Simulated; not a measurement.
# AlH3F (doublet): correlated methods under varied settings at distance Al1–H4 along a hydrogen transfer = 2.300 Å

What do other methods and options give for AlH3F (doublet) at this geometry, and how long do they take?

Program: an electronic-structure code, Gaussian basis. Level of theory: the settings change from run to run. These are calculated values, not measurements.

17 further runs of the same task are left out: 9 for a known fault of the program, 1 for a mislabelled method, 7 that didn't finish.

## (1) What is computed

The geometry derives from fragments relaxed apart (PBE0/def2-TZVP) and kept rigid, so it is no stationary point. A hydrogen atom is moved between rigid fragments.

5 atoms, charge 0, spin multiplicity 2.

Atoms are counted from 1 here; the program's logs count them from 0.

Bond lengths: Al1–H2 1.586 Å, Al1–H3 1.586 Å, H4–F5 0.900 Å. Angles: H2–Al1–H3 120.0°.

## (2) CISD/cc-pVDZ

Contents of in.yaml:

```yaml
crystal:
  periodic: [false, false, false]
  atoms:
    - {symbol: Al, position_ang: [-1.255306, 0.000000, 0.000000]}
    - {symbol: H, position_ang: [-2.048230, 1.373384, 0.000000]}
    - {symbol: H, position_ang: [-2.048230, -1.373384, 0.000000]}
    - {symbol: H, position_ang: [1.044694, 0.000000, 0.000000]}
    - {symbol: F, position_ang: [1.944694, 0.000000, 0.000000]}
basis:
  gaussian: {orbitals: cc-pVDZ}
magnetization: {spin_polarized: false, initial_magnetization: 1}
correlation: {active_space: {ras: {orbitals: [6, 1, 34], electrons: 13, max_holes: 2, max_particles: 2}, fixed_orbitals: true}}
accuracy: high
scf: {lower_state_search: full}
```

Started as:

```console
> dft run in.yaml --threads 1 --pin off --events-out ev --progress --plain --max-ram 2393MiB
```

The program printed:

```text
Functional definition: HF
  name "HF"
  cite "Fock, Z. Phys. 61, 126 (1930) doi:10.1007/BF01340294"
  parent pbe
  exchange = exact_x
  correlation = 0
929 factors; integrals over basis functions are off by at most 3.3e-8 eV
mean field evaluation 1: about -9332.8778 eV, gradient 2.4e1 eV
mean field evaluation 2: about -9332.9001 eV, gradient 2.5e1 eV
mean field evaluation 4: about -9334.5237 eV, gradient 1.6e0 eV
mean field evaluation 8: about -9334.5523 eV, gradient 2.8e-1 eV
mean field evaluation 16: about -9334.5532 eV, gradient 1.4e-8 eV
mean field evaluation 32: about -9334.5520 eV, gradient 3.6e-1 eV
mean field evaluation 64: about -9334.5521 eV, gradient 3.5e-1 eV
mean field evaluation 96: about -9334.5532 eV, gradient 1.4e-2 eV
mean field -9334.55324976 eV, -343.0385047413 hartree, gradient 1.4e-8 eV, S^2 0.750000; 6 other end points of the search recorded, 0 dependent functions left out
reference -9334.55324976 eV, -343.0385047413 hartree; 13, 12 occupied and 34, 35 virtual orbitals, 929 factors
state -9341.78648290 eV, -343.3043211562 hartree
Total energy: -9341.78648290 eV, -343.3043211562 hartree
```

It took 4.5 s on 1 thread of Arm Neoverse V1, shared host.

From the report: 29,323 determinants.

## (3) MRCISD+Q(7,7)/6-31G

Changes to in.yaml since step 2:

```diff
@@ -9,6 +9,4 @@
 basis:
-  gaussian: {orbitals: cc-pVDZ}
+  gaussian: {orbitals: 6-31G}
 magnetization: {spin_polarized: false, initial_magnetization: 1}
-correlation: {active_space: {ras: {orbitals: [6, 1, 34], electrons: 13, max_holes: 2, max_particles: 2}, fixed_orbitals: true}}
-accuracy: high
-scf: {lower_state_search: full}
+correlation: {method: fic_mrcisd_q, electrons: valence, active_space: {window: {electrons: 7, orbitals: 7}}}
```

Same command.

The program printed, shortened:

```text
Functional definition: HF
  name "HF"
  cite "Fock, Z. Phys. 61, 126 (1930) doi:10.1007/BF01340294"
  parent pbe
[...]
309 factors; integrals over basis functions are off by at most 2.8e-4 eV
[...]
mean field -9332.51757865 eV, -342.9636952078 hartree, gradient 1.7e-6 eV, S^2 0.750000; 0 other end points of the search recorded, 0 dependent functions left out
reference -9332.51757865 eV, -342.9636952078 hartree; 13, 12 occupied and 15, 16 virtual orbitals, 309 factors
state -9334.00775659 eV, -343.0184582370 hartree
contracted CI cycle   1: correlation 0.00000000 eV, 0.0000000000 hartree, residual 1.91e1 eV
contracted CI cycle   2: correlation -3.03183151 eV, -0.1114177531 hartree, residual 3.23e0 eV
contracted CI cycle   3: correlation -3.16380011 eV, -0.1162675096 hartree, residual 8.15e-1 eV
contracted CI cycle   4: correlation -3.17308118 eV, -0.1166085826 hartree, residual 2.41e-1 eV
contracted CI cycle   5: correlation -3.17397795 eV, -0.1166415383 hartree, residual 9.37e-2 eV
[...]
contracted CI cycle   5: correlation -3.68683358 eV, -0.1354886352 hartree, residual 6.30e-2 eV
contracted CI cycle   6: correlation -3.68689255 eV, -0.1354908022 hartree, residual 2.40e-2 eV
contracted CI cycle   7: correlation -3.68690092 eV, -0.1354911097 hartree, residual 7.44e-3 eV
contracted CI cycle   8: correlation -3.68690176 eV, -0.1354911408 hartree, residual 2.73e-3 eV
contracted CI cycle   9: correlation -3.68690188 eV, -0.1354911451 hartree, residual 1.04e-3 eV
state -9333.47378416 eV, -342.9988351121 hartree; corrected -9337.30124755 eV, -343.1394917972 hartree
state -9333.47378416 eV, -342.9988351121 hartree; corrected -9337.30124755 eV, -343.1394917972 hartree
the orbitals are reached from a further start. From the first start the search ends at -9334.00775026 eV, -343.0184580045 hartree
WARN: 1 active orbitals are nearly empty or full. The corrections depend on them more than the energy does, and are more stable in an active space without them
WARN: the results are in doubt because another end's mean lies 0.534 eV lower, and its corrected mean 0.007 eV higher
Total energy: -9337.30124755 eV, -343.1394917972 hartree
In doubt: another end's mean lies 0.534 eV lower, and its corrected mean 0.007 eV higher
```

Run time: 6 s. Hardware: 1 thread of Arm Neoverse V1, shared host.

From the report: 304 determinants; active occupations 2.00, 1.97, 1.97, 1.00, 0.03, 0.02, 0.01. Mind the lines of doubt at the end of the log.

## (4) CCSD on UHF/cc-pVDZ

Changes to in.yaml since step 3:

```diff
@@ -9,4 +9,5 @@
 basis:
-  gaussian: {orbitals: 6-31G}
-magnetization: {spin_polarized: false, initial_magnetization: 1}
-correlation: {method: fic_mrcisd_q, electrons: valence, active_space: {window: {electrons: 7, orbitals: 7}}}
+  gaussian: {orbitals: cc-pVDZ}
+magnetization: {spin_polarized: true, initial_magnetization: 1}
+correlation: {method: ccsd, electrons: valence}
+scf: {omitted_lower_state_checks: [cluster_reference]}
```

Launched as before.

The program printed, shortened:

```text
Functional definition: HF
  name "HF"
  cite "Fock, Z. Phys. 61, 126 (1930) doi:10.1007/BF01340294"
  parent pbe
[...]
437 factors; integrals over basis functions are off by at most 1.3e-3 eV
[...]
mean field -9334.58473406 eV, -343.0396617681 hartree, gradient 3.8e-6 eV, S^2 0.754373; 0 other end points of the search recorded, 0 dependent functions left out
6 core orbitals not correlated: weight in the atoms' cores, before any rotation towards them, 1.000 or more for the frozen orbitals, at most 0.000 for the correlated occupied ones
reference -9334.58473406 eV, -343.0396617681 hartree; 7, 6 occupied and 34, 35 virtual orbitals, 437 factors
second order -7.07459940 eV of doubles, -0.00000000 eV of singles
cycle   1  -7.47527956 eV  change   -4.0e-1 eV  update   6.0e-2
[...]
cycle  10  -7.73290104 eV  change   -5.0e-6 eV  update   1.4e-5
Total energy: -9342.31763511 eV, -343.3238406398 hartree
Checks for a lower state left out: cluster_reference
```

Wall time 0.87 s (1 thread of Arm Neoverse V1, shared host).

From the report: ⟨S²⟩ of the determinant 0.754 (pure doublet: 0.75); correlation -7.7329 eV; T1 0.011; largest double amplitude 0.04.

## (5) BCCD(T) on ROHF/cc-pVDZ

Changes to in.yaml since step 4:

```diff
@@ -10,4 +10,5 @@
   gaussian: {orbitals: cc-pVDZ}
-magnetization: {spin_polarized: true, initial_magnetization: 1}
-correlation: {method: ccsd, electrons: valence}
-scf: {omitted_lower_state_checks: [cluster_reference]}
+magnetization: {spin_polarized: false, initial_magnetization: 1}
+correlation: {method: bccd_t, electrons: valence, diis_vectors: 12}
+scf: {lower_state_search: full}
+output: {forces: true}
```

The command is unchanged.

The program printed, shortened:

```text
Functional definition: HF
  name "HF"
  cite "Fock, Z. Phys. 61, 126 (1930) doi:10.1007/BF01340294"
  parent pbe
[...]
437 factors; integrals over basis functions are off by at most 1.3e-3 eV
[...]
mean field -9334.55319769 eV, -343.0385028278 hartree, gradient 1.7e-6 eV, S^2 0.750000; 7 other end points of the search recorded, 0 dependent functions left out
determinant -9334.55319769 eV, -343.0385028278 hartree, with singles and doubles -9342.31643965 eV, -343.3237967075 hartree
determinant -9332.09516249 eV, -342.9481717000 hartree, with singles and doubles -9340.22670036 eV, -343.2470002052 hartree
6 core orbitals not correlated: weight in the atoms' cores, before any rotation towards them, 1.000 or more for the frozen orbitals, at most 0.000 for the correlated occupied ones
reference -9334.55319769 eV, -343.0385028278 hartree; 7, 6 occupied and 34, 35 virtual orbitals, 437 factors
second order -7.08450173 eV of doubles, -0.01743609 eV of singles
cycle   1  -7.75870045 eV  change    4.5e-3 eV  update   4.5e-3
[...]
cycle  10  -7.75740473 eV  change   -1.0e-8 eV  update   1.2e-6
perturbative correction -0.09794038 eV, -0.0035992424 hartree
[...]
Total energy: -9342.40854280 eV, -343.3271814359 hartree
Atom 0 at    -1.255306     0.000000     0.000000 Å, force    -0.418996     0.000000     0.000000 eV/Å
Atom 1 at    -2.048230     1.373384     0.000000 Å, force    -0.040166     0.172183    -0.000000 eV/Å
Atom 2 at    -2.048230    -1.373384     0.000000 Å, force    -0.040166    -0.172183    -0.000000 eV/Å
Atom 3 at     1.044694     0.000000     0.000000 Å, force    -1.618609    -0.000000     0.000000 eV/Å
Atom 4 at     1.944694     0.000000     0.000000 Å, force     2.117938     0.000000    -0.000000 eV/Å
Dipole moment:    -0.371683     0.000000    -0.000000 e Å
```

It took 7 s on 1 thread of Arm Neoverse V1, shared host.

From the report: correlation -7.8553 eV; largest double amplitude 0.04.

## (6) MRCISD+Q(relaxed)(7,5)/STO-3G

Changes to in.yaml since step 5:

```diff
@@ -9,6 +9,6 @@
 basis:
-  gaussian: {orbitals: cc-pVDZ}
+  gaussian: {orbitals: STO-3G}
 magnetization: {spin_polarized: false, initial_magnetization: 1}
-correlation: {method: bccd_t, electrons: valence, diis_vectors: 12}
-scf: {lower_state_search: full}
-output: {forces: true}
+hamiltonian: {pseudopotentials: {relativity: scalar}}
+correlation: {method: fic_mrcisd_q_relaxed, electrons: outside_noble_gas, active_space: {window: {electrons: 7, orbitals: 5}}}
+accuracy: high
```

Launched as before.

The program printed:

```text
Functional definition: HF
  name "HF"
  cite "Fock, Z. Phys. 61, 126 (1930) doi:10.1007/BF01340294"
  parent pbe
  exchange = exact_x
  correlation = 0
267 factors; integrals over basis functions are off by at most 9.3e-9 eV
mean field evaluation 1: about -9223.6257 eV, gradient 1.9e1 eV
mean field evaluation 2: about -9223.6523 eV, gradient 1.9e1 eV
mean field evaluation 4: about -9225.7862 eV, gradient 8.4e-1 eV
mean field evaluation 8: about -9225.7940 eV, gradient 2.1e-4 eV
mean field -9225.79401153 eV, -339.0416764561 hartree, gradient 2.5e-8 eV, S^2 0.750000; 0 other end points of the search recorded, 0 dependent functions left out
reference -9225.79401153 eV, -339.0416764561 hartree; 13, 12 occupied and 4, 5 virtual orbitals, 267 factors
state -9226.42888770 eV, -339.0650077249 hartree
contracted CI cycle   1: correlation 0.00000000 eV, 0.0000000000 hartree, residual 5.89e0 eV
contracted CI cycle   2: correlation -1.02937798 eV, -0.0378289431 hartree, residual 1.16e0 eV
contracted CI cycle   3: correlation -1.07058516 eV, -0.0393432791 hartree, residual 2.85e-1 eV
contracted CI cycle   4: correlation -1.07300578 eV, -0.0394322351 hartree, residual 1.24e-1 eV
contracted CI cycle   5: correlation -1.07342756 eV, -0.0394477352 hartree, residual 5.11e-2 eV
contracted CI cycle   6: correlation -1.07349555 eV, -0.0394502338 hartree, residual 1.68e-2 eV
contracted CI cycle   7: correlation -1.07350317 eV, -0.0394505138 hartree, residual 4.98e-3 eV
contracted CI cycle   8: correlation -1.07350371 eV, -0.0394505335 hartree, residual 1.51e-3 eV
contracted CI cycle   9: correlation -1.07350375 eV, -0.0394505353 hartree, residual 4.75e-4 eV
contracted CI cycle  10: correlation -1.07350376 eV, -0.0394505354 hartree, residual 1.74e-4 eV
contracted CI cycle  11: correlation -1.07350376 eV, -0.0394505355 hartree, residual 5.96e-5 eV
contracted CI cycle  12: correlation -1.07350376 eV, -0.0394505355 hartree, residual 2.17e-5 eV
contracted CI cycle  13: correlation -1.07350376 eV, -0.0394505355 hartree, residual 6.99e-6 eV
state -9226.42888770 eV, -339.0650077249 hartree; corrected -9227.54180507 eV, -339.1059066840 hartree
state -9226.26985859 eV, -339.0591635129 hartree
contracted CI cycle   1: correlation 0.00000000 eV, 0.0000000000 hartree, residual 7.31e0 eV
contracted CI cycle   2: correlation -1.16110974 eV, -0.0426699957 hartree, residual 1.94e0 eV
contracted CI cycle   3: correlation -1.23273736 eV, -0.0453022623 hartree, residual 4.81e-1 eV
contracted CI cycle   4: correlation -1.23817314 eV, -0.0455020237 hartree, residual 1.53e-1 eV
contracted CI cycle   5: correlation -1.23875046 eV, -0.0455232398 hartree, residual 5.32e-2 eV
contracted CI cycle   6: correlation -1.23882579 eV, -0.0455260079 hartree, residual 1.98e-2 eV
contracted CI cycle   7: correlation -1.23883679 eV, -0.0455264124 hartree, residual 6.72e-3 eV
contracted CI cycle   8: correlation -1.23883785 eV, -0.0455264513 hartree, residual 1.86e-3 eV
contracted CI cycle   9: correlation -1.23883794 eV, -0.0455264547 hartree, residual 5.27e-4 eV
contracted CI cycle  10: correlation -1.23883795 eV, -0.0455264549 hartree, residual 1.66e-4 eV
contracted CI cycle  11: correlation -1.23883795 eV, -0.0455264550 hartree, residual 5.83e-5 eV
contracted CI cycle  12: correlation -1.23883795 eV, -0.0455264550 hartree, residual 2.19e-5 eV
contracted CI cycle  13: correlation -1.23883795 eV, -0.0455264550 hartree, residual 8.47e-6 eV
state -9226.26985859 eV, -339.0591635129 hartree; corrected -9227.55033590 eV, -339.1062201861 hartree
state -9226.26985859 eV, -339.0591635129 hartree; corrected -9227.55033590 eV, -339.1062201861 hartree
state -9226.42322747 eV, -339.0647997152 hartree
contracted CI cycle   1: correlation 0.00000000 eV, 0.0000000000 hartree, residual 5.91e0 eV
contracted CI cycle   2: correlation -1.03109011 eV, -0.0378918626 hartree, residual 1.15e0 eV
contracted CI cycle   3: correlation -1.07427661 eV, -0.0394789372 hartree, residual 4.02e-1 eV
contracted CI cycle   4: correlation -1.07832639 eV, -0.0396277638 hartree, residual 1.82e-1 eV
contracted CI cycle   5: correlation -1.07926419 eV, -0.0396622276 hartree, residual 7.01e-2 eV
contracted CI cycle   6: correlation -1.07938366 eV, -0.0396666180 hartree, residual 2.38e-2 eV
contracted CI cycle   7: correlation -1.07939690 eV, -0.0396671045 hartree, residual 8.82e-3 eV
contracted CI cycle   8: correlation -1.07939882 eV, -0.0396671749 hartree, residual 2.98e-3 eV
contracted CI cycle   9: correlation -1.07939901 eV, -0.0396671818 hartree, residual 8.55e-4 eV
contracted CI cycle  10: correlation -1.07939902 eV, -0.0396671825 hartree, residual 2.62e-4 eV
contracted CI cycle  11: correlation -1.07939903 eV, -0.0396671825 hartree, residual 9.05e-5 eV
contracted CI cycle  12: correlation -1.07939903 eV, -0.0396671825 hartree, residual 2.85e-5 eV
contracted CI cycle  13: correlation -1.07939903 eV, -0.0396671825 hartree, residual 9.19e-6 eV
state -9226.42322747 eV, -339.0647997152 hartree; corrected -9227.54151760 eV, -339.1058961196 hartree
state -9226.26985859 eV, -339.0591635129 hartree; corrected -9227.55033590 eV, -339.1062201861 hartree
state -9225.89630320 eV, -339.0454356053 hartree
contracted CI cycle   1: correlation 0.00000000 eV, 0.0000000000 hartree, residual 8.14e0 eV
contracted CI cycle   2: correlation -1.51426181 eV, -0.0556480952 hartree, residual 2.00e0 eV
contracted CI cycle   3: correlation -1.58617684 eV, -0.0582909236 hartree, residual 4.16e-1 eV
contracted CI cycle   4: correlation -1.59039168 eV, -0.0584458164 hartree, residual 1.09e-1 eV
contracted CI cycle   5: correlation -1.59063974 eV, -0.0584549322 hartree, residual 2.60e-2 eV
contracted CI cycle   6: correlation -1.59065495 eV, -0.0584554914 hartree, residual 7.55e-3 eV
contracted CI cycle   7: correlation -1.59065616 eV, -0.0584555356 hartree, residual 2.39e-3 eV
contracted CI cycle   8: correlation -1.59065626 eV, -0.0584555392 hartree, residual 7.17e-4 eV
contracted CI cycle   9: correlation -1.59065627 eV, -0.0584555396 hartree, residual 1.82e-4 eV
contracted CI cycle  10: correlation -1.59065627 eV, -0.0584555397 hartree, residual 6.57e-5 eV
contracted CI cycle  11: correlation -1.59065627 eV, -0.0584555397 hartree, residual 2.48e-5 eV
contracted CI cycle  12: correlation -1.59065627 eV, -0.0584555397 hartree, residual 7.14e-6 eV
state -9225.89630320 eV, -339.0454356053 hartree; corrected -9227.55601039 eV, -339.1064287198 hartree
state -9225.89630320 eV, -339.0454356053 hartree; corrected -9227.55601039 eV, -339.1064287198 hartree
the orbitals are reached from a further start. From the first start the search ends at -9226.42887740 eV, -339.0650073463 hartree
WARN: 2 active orbitals are nearly empty or full. The corrections depend on them more than the energy does, and are more stable in an active space without them
WARN: the results are in doubt because another end's mean lies 0.533 eV lower, and its corrected mean 0.014 eV higher
Total energy: -9227.55601039 eV, -339.1064287198 hartree
Relativity: scalar
In doubt: another end's mean lies 0.533 eV lower, and its corrected mean 0.014 eV higher
```

Wall time 2.5 s (1 thread of Arm Neoverse V1, shared host).

From the report: 15 determinants; active occupations 2.00, 2.00, 1.99, 1.00, 0.01. Mind the lines of doubt at the end of the log.

## (7) NEVPT2(13,7)/STO-3G

Changes to in.yaml since step 6:

```diff
@@ -11,4 +11,2 @@
 magnetization: {spin_polarized: false, initial_magnetization: 1}
-hamiltonian: {pseudopotentials: {relativity: scalar}}
-correlation: {method: fic_mrcisd_q_relaxed, electrons: outside_noble_gas, active_space: {window: {electrons: 7, orbitals: 5}}}
-accuracy: high
+correlation: {method: sc_nevpt2, electrons: outside_noble_gas, active_space: {window: {electrons: 13, orbitals: 7}, states: [{multiplicity: 2, weights: [1, 0.5]}], root: 1}}
```

Same command.

The program printed:

```text
Functional definition: HF
  name "HF"
  cite "Fock, Z. Phys. 61, 126 (1930) doi:10.1007/BF01340294"
  parent pbe
  exchange = exact_x
  correlation = 0
264 factors; integrals over basis functions are off by at most 3.8e-8 eV
mean field evaluation 1: about -9212.7204 eV, gradient 1.9e1 eV
mean field evaluation 2: about -9212.7427 eV, gradient 1.9e1 eV
mean field evaluation 4: about -9214.8840 eV, gradient 8.4e-1 eV
mean field evaluation 8: about -9214.8919 eV, gradient 1.9e-4 eV
mean field -9214.89187063 eV, -338.6410301675 hartree, gradient 1.3e-6 eV, S^2 0.750000; 0 other end points of the search recorded, 0 dependent functions left out
reference -9214.89187063 eV, -338.6410301675 hartree; 13, 12 occupied and 4, 5 virtual orbitals, 264 factors
state -9214.82185528 eV, -338.6384571511 hartree
state -9207.46334833 eV, -338.3680370082 hartree
state -9214.82185528 eV, -338.6384571511 hartree; corrected -9215.74010092 eV, -338.6722020559 hartree
state -9207.46334833 eV, -338.3680370082 hartree; corrected -9208.98659733 eV, -338.4240153767 hartree
Total energy: -9208.98659733 eV, -338.4240153767 hartree
```

It took 0.15 s on 1 thread of Arm Neoverse V1, shared host.

From the report: 4 determinants; active occupations (of the averaged states) 2.00, 2.00, 2.00, 2.00, 2.00, 1.67, 1.33.

## (8) All runs side by side

Where basis and cores are those of an earlier UCCSDT(Q)/cc-pVDZ run (-9342.4349 eV), and the state is the same kind, the miss against it is given. † marks a result that the program doubts.

```csv
level,correlated,functions,energy (eV),from UCCSDT(Q) (meV),time
CISD/cc-pVDZ,outside noble gas,47,-9341.7865,648.5,4.5 s
"MRCISD+Q(7,7)/6-31G †",valence,28,-9337.3012,,6 s
CCSD on UHF/cc-pVDZ,valence,47,-9342.3176,117.3,0.87 s
BCCD(T) on ROHF/cc-pVDZ,valence,47,-9342.4085,26.4,7 s
"MRCISD+Q(relaxed)(7,5)/STO-3G (relativity set) †",outside noble gas,17,-9227.5560,,2.5 s
"NEVPT2(13,7)/STO-3G (excited root 1 of an average)",outside noble gas,17,-9208.9866,,0.15 s
```

## (9) What came out

| quantity | value |
| --- | --- |
| runs | 6 |
| quickest | NEVPT2(13,7)/STO-3G (excited root 1 of an average), 0.15 s |
| slowest | BCCD(T) on ROHF/cc-pVDZ, 7 s |

Total energies in different bases, with other cores or another treatment of relativity can't be set against each other. BCCD(T) on ROHF/cc-pVDZ took 47 times as long as NEVPT2(13,7)/STO-3G (excited root 1 of an average); the jobs differ in more than the method. Among the correlated runs with a miss given, it spans +26 to +648 meV.
